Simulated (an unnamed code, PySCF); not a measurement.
# Equilibrium lattice constant a of grey tin (α-Sn): levels of theory against measurement

Reference value: 6.477 Å (measured, static lattice: zero-point anharmonic expansion removed; as tabulated in Mejia-Rodriguez and Trickey (2018), arXiv:1807.09216).

### Question
Which of these levels gives the largest equilibrium lattice constant a for grey tin (α-Sn): CCSD (PySCF), PBE (unnamed code), PBEsol-D3(BJ) (unnamed code).

### Answer
PBE (6.655 Å). PBEsol-D3(BJ) gives 6.469 Å and CCSD 6.447 ± 0.02 Å, which is too close to put these two in order.

Errors against the reference: PBE +2.75 %, PBEsol-D3(BJ) -0.12 %, CCSD -0.46 %.

A ± on a computed value is a rough bar: the spread of its extrapolation, a floor set from checks against published values, or a statistical error. The unnamed code's density-functional and Hartree–Fock values are scalar-relativistic unless marked +SOC, with PAW data made under PBE.

Differences are worked out from the printed values.
